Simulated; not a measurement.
Results of PBE0 (plane waves, PAW) for cuprite Ag2O.

Settings: plane-wave cutoff 460 eV, 6×6×6 k mesh, Fermi–Dirac smearing 0.01 eV, no spin polarisation, scalar-relativistic PAW data made under PBE.

A third-order Birch–Murnaghan fit to the energies gives V0 = 18.298 Å³/atom, B0 = 73.4 GPa, B′ = 5.1.

```tsv
V (Å³/atom)	P (GPa)
17.468	(withheld)
17.836	(withheld)
18.179	(withheld)
18.751	(withheld)
19.208	-3.15
```

Estimate the withheld pressures from this fit; the answers are the runs' own values.


- 17.468, P (GPa): 3.83
- 17.836, P (GPa): 1.99
- 18.179, P (GPa): 0.48
- 18.751, P (GPa): -1.69

The formula P = (3/2) B0 (x^(7/3) − x^(5/3)) [1 + (3/4)(B′ − 4)(x^(2/3) − 1)] with x = V0/V meets the computed pressures within 0.02 GPa when these rounded values are put in.

Measured, for comparison: equilibrium volume per atom 17.81 Å³/atom (15 K, zero-point motion not removed; as tabulated in Gupta et al. (2014), arXiv:1311.4701). Computed (rounded) less measured: equilibrium volume per atom about +3 %.

The computed numbers hold no vibrational or temperature effects.

The program is an electronic-structure code.
